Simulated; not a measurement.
# AlH4 (doublet): correlated methods under varied settings at distance Al1–H4 along a hydrogen transfer = 1.685 Å

What do other methods and options give for AlH4 (doublet) at this geometry, and how long do they take?

Computed with an electronic-structure code, Gaussian basis. Level: the settings change from run to run.

6 further runs of the same task are left out: 1 for a mislabelled method, 4 that didn't finish, 1 set aside as unsound or not needed.

### Step 1. The geometry

The geometry derives from fragments relaxed apart (PBE0/def2-TZVP) and kept rigid, so it is no stationary point. A hydrogen atom is moved between rigid fragments.

5 atoms, charge 0, spin multiplicity 2.

Atoms are counted from 1 here; the program's logs count them from 0.

Bond lengths: Al1–H2 1.586 Å, Al1–H3 1.586 Å, Al1–H4 1.685 Å. Angles: H2–Al1–H3 120.0°, H2–Al1–H4 120.0°, H3–Al1–H4 120.0°.

As a file:

```xyz
5
charge 0, multiplicity 2
Al   -0.1015    0.0000    0.0000
H    -0.8944    1.3734    0.0000
H    -0.8944   -1.3734    0.0000
H     1.5835    0.0000    0.0000
H     2.9225    0.0000    0.0000
```

### Step 2. CCSD/6-31G

The input, in.yaml:

```yaml
crystal:
  periodic: [false, false, false]
  atoms:
    - {symbol: Al, position_ang: [-0.101503, 0.000000, 0.000000]}
    - {symbol: H, position_ang: [-0.894427, 1.373384, 0.000000]}
    - {symbol: H, position_ang: [-0.894427, -1.373384, 0.000000]}
    - {symbol: H, position_ang: [1.583497, 0.000000, 0.000000]}
    - {symbol: H, position_ang: [2.922497, 0.000000, 0.000000]}
basis:
  gaussian: {orbitals: 6-31G}
magnetization: {spin_polarized: true, initial_magnetization: 1}
hamiltonian: {xc: {name: PBE}, pseudopotentials: {relativity: scalar}}
correlation: {method: ccsd, electrons: outside_noble_gas}
output: {forces: true}
```

On the command line:

```bash
dft run in.yaml --threads 1 --pin off --events-out ev --progress --plain --max-ram 2393MiB
```

The program printed (excerpt; [...] marks lines left out):

```text
Functional definition: PBE
  name "PBE"
  cite "Perdew, Burke & Ernzerhof, Phys. Rev. Lett. 77, 3865 (1996) doi:10.1103/PhysRevLett.77.3865"
  parent pbe
[...]
266 factors; integrals over basis functions are off by at most 5.1e-4 eV
[...]
mean field -6664.14960996 eV, -244.9029810434 hartree, gradient 4.8e-6 eV, S^2 0.754356; 1 other end points of the search recorded, 0 dependent functions left out
5 core orbitals not correlated: weight in the atoms' cores, before any rotation towards them, 1.000 or more for the frozen orbitals, at most 0.000 for the correlated occupied ones
reference -6651.96053739 eV, -244.4550408884 hartree; 4, 3 occupied and 12, 13 virtual orbitals, 266 factors
second order -1.32567517 eV of doubles, -0.20476759 eV of singles
cycle   1  -1.86236301 eV  change   -3.3e-1 eV  update   4.9e-2
[...]
cycle  11  -2.02336876 eV  change   -3.6e-7 eV  update   1.8e-6
[...]
Total energy: -6653.98390615 eV, -244.5293983188 hartree
Relativity: scalar
Atom 0 at    -0.101503     0.000000     0.000000 Å, force     0.382456    -0.000000    -0.000000 eV/Å
Atom 1 at    -0.894427     1.373384     0.000000 Å, force    -0.251813     0.454458     0.000000 eV/Å
Atom 2 at    -0.894427    -1.373384     0.000000 Å, force    -0.251813    -0.454458    -0.000000 eV/Å
Atom 3 at     1.583497     0.000000     0.000000 Å, force    -0.091638     0.000000     0.000000 eV/Å
Atom 4 at     2.922497     0.000000     0.000000 Å, force     0.212807    -0.000000    -0.000000 eV/Å
Dipole moment:    -0.117371    -0.000000    -0.000000 e Å
```

Run time: 1.5 s. Hardware: 1 thread of AMD EPYC 7R43, shared host.

From the report: ⟨S²⟩ of the determinant 0.754 (pure doublet: 0.75); correlation -2.0234 eV; T1 0.028; largest double amplitude 0.05. The orbitals are Kohn-Sham ones, so correlation energy and T1 don't compare with those on Hartree-Fock orbitals.

### Step 3. BCCD(T) on UHF/def2-SVP

in.yaml, as its differences from that of step 2:

```diff
@@ -9,6 +9,5 @@
 basis:
-  gaussian: {orbitals: 6-31G}
+  gaussian: {orbitals: def2-SVP}
 magnetization: {spin_polarized: true, initial_magnetization: 1}
-hamiltonian: {xc: {name: PBE}, pseudopotentials: {relativity: scalar}}
-correlation: {method: ccsd, electrons: outside_noble_gas}
-output: {forces: true}
+correlation: {method: bccd_t, electrons: outside_noble_gas, diis_vectors: 1}
+scf: {lower_state_search: full}
```

The command is unchanged.

The program printed (excerpt; [...] marks lines left out):

```text
Functional definition: HF
  name "HF"
  cite "Fock, Z. Phys. 61, 126 (1930) doi:10.1007/BF01340294"
  parent pbe
[...]
370 factors; integrals over basis functions are off by at most 1.3e-3 eV
[...]
mean field -6640.65097087 eV, -244.0394219847 hartree, gradient 6.5e-6 eV, S^2 0.765215; 3 other end points of the search recorded, 0 dependent functions left out
5 core orbitals not correlated: weight in the atoms' cores, before any rotation towards them, 1.000 or more for the frozen orbitals, at most 0.000 for the correlated occupied ones
reference -6640.65097087 eV, -244.0394219847 hartree; 4, 3 occupied and 29, 30 virtual orbitals, 370 factors
second order -2.18808918 eV of doubles, -0.00000000 eV of singles
cycle   1  -2.67246206 eV  change   -4.8e-1 eV  update   5.3e-2
[...]
cycle  16  -2.87844040 eV  change   -2.3e-6 eV  update   4.0e-6
perturbative correction -0.03980081 eV, -0.0014626529 hartree
Total energy: -6643.56921208 eV, -244.1466653711 hartree
```

It took 1.2 s on 1 thread of AMD EPYC 7R43, shared host.

From the report: ⟨S²⟩ of the determinant 0.765 (pure doublet: 0.75); correlation -2.9182 eV; largest double amplitude 0.04.

### Step 4. NEVPT2(3,7)/6-31G

in.yaml, as its differences from that of step 3:

```diff
@@ -9,5 +9,4 @@
 basis:
-  gaussian: {orbitals: def2-SVP}
-magnetization: {spin_polarized: true, initial_magnetization: 1}
-correlation: {method: bccd_t, electrons: outside_noble_gas, diis_vectors: 1}
-scf: {lower_state_search: full}
+  gaussian: {orbitals: 6-31G}
+magnetization: {spin_polarized: false, initial_magnetization: 1}
+correlation: {method: sc_nevpt2, electrons: outside_noble_gas, active_space: {window: {electrons: 3, orbitals: 7}}}
```

Same command.

The program printed:

```text
Functional definition: HF
  name "HF"
  cite "Fock, Z. Phys. 61, 126 (1930) doi:10.1007/BF01340294"
  parent pbe
  exchange = exact_x
  correlation = 0
266 factors; integrals over basis functions are off by at most 5.1e-4 eV
mean field evaluation 1: about -6640.5440 eV, gradient 7.0e0 eV
mean field evaluation 2: about -6640.5473 eV, gradient 7.0e0 eV
mean field evaluation 4: about -6641.4294 eV, gradient 1.2e0 eV
mean field evaluation 8: about -6641.4726 eV, gradient 1.1e-4 eV
mean field -6641.47261621 eV, -244.0696168939 hartree, gradient 1.6e-6 eV, S^2 0.750000; 0 other end points of the search recorded, 0 dependent functions left out
reference -6641.47261621 eV, -244.0696168939 hartree; 9, 8 occupied and 12, 13 virtual orbitals, 266 factors
state -6642.11180658 eV, -244.0931067066 hartree
state -6642.11180658 eV, -244.0931067066 hartree; corrected -6642.89527935 eV, -244.1218988000 hartree
Total energy: -6642.89527935 eV, -244.1218988000 hartree
```

Wall time 0.79 s (1 thread of AMD EPYC 7R43, shared host).

From the report: 60 determinants; active occupations 1.97, 1.00, 0.03, 0.00, 0.00, 0.00, 0.00.

### Step 5. NEVPT2(3,2)/6-31G

in.yaml, as its differences from that of step 4:

```diff
@@ -11,2 +11,2 @@
 magnetization: {spin_polarized: false, initial_magnetization: 1}
-correlation: {method: sc_nevpt2, electrons: outside_noble_gas, active_space: {window: {electrons: 3, orbitals: 7}}}
+correlation: {method: sc_nevpt2, electrons: valence, active_space: {window: {electrons: 3, orbitals: 2}}}
```

The command is unchanged.

The program printed:

```text
Functional definition: HF
  name "HF"
  cite "Fock, Z. Phys. 61, 126 (1930) doi:10.1007/BF01340294"
  parent pbe
  exchange = exact_x
  correlation = 0
266 factors; integrals over basis functions are off by at most 5.1e-4 eV
mean field evaluation 1: about -6640.5440 eV, gradient 7.0e0 eV
mean field evaluation 2: about -6640.5473 eV, gradient 7.0e0 eV
mean field evaluation 4: about -6641.4294 eV, gradient 1.2e0 eV
mean field evaluation 8: about -6641.4726 eV, gradient 1.1e-4 eV
mean field -6641.47261621 eV, -244.0696168939 hartree, gradient 1.6e-6 eV, S^2 0.750000; 0 other end points of the search recorded, 0 dependent functions left out
reference -6641.47261621 eV, -244.0696168939 hartree; 9, 8 occupied and 12, 13 virtual orbitals, 266 factors
state -6641.47261621 eV, -244.0696168939 hartree
state -6641.47261621 eV, -244.0696168939 hartree; corrected -6642.68113378 eV, -244.1140290956 hartree
WARN: 1 active orbitals are nearly empty or full. The corrections depend on them more than the energy does, and are more stable in an active space without them
Total energy: -6642.68113378 eV, -244.1140290956 hartree
```

Run time: 0.42 s. Hardware: 1 thread of AMD EPYC 7R43, shared host.

From the report: 1 determinant; active occupations 2.00, 1.00. The report marks this result as in doubt.

### Step 6. All runs side by side

Where basis and cores are those of an earlier FCI/6-31G run (-6643.2952 eV), and the state is the same kind, the miss against it is given. † marks a result that the program doubts.

```csv
level,correlated,functions,energy (eV),from FCI (meV),time
"CCSD/6-31G (on PBE orbitals, relativity set)",outside noble gas,21,-6653.9839,,1.5 s
BCCD(T) on UHF/def2-SVP,outside noble gas,38,-6643.5692,,1.2 s
"NEVPT2(3,7)/6-31G",outside noble gas,21,-6642.8953,399.9,0.79 s
"NEVPT2(3,2)/6-31G †",valence,21,-6642.6811,,0.42 s
```

### Step 7. Summary of results

| quantity | value |
| --- | --- |
| runs | 4 |
| quickest | NEVPT2(3,2)/6-31G †, 0.42 s |
| slowest | CCSD/6-31G (on PBE orbitals, relativity set), 1.5 s |

What this shows: Total energies in different bases, with other cores or another treatment of relativity can't be set against each other. CCSD/6-31G (on PBE orbitals, relativity set) took 4 times as long as NEVPT2(3,2)/6-31G †; the jobs differ in more than the method.
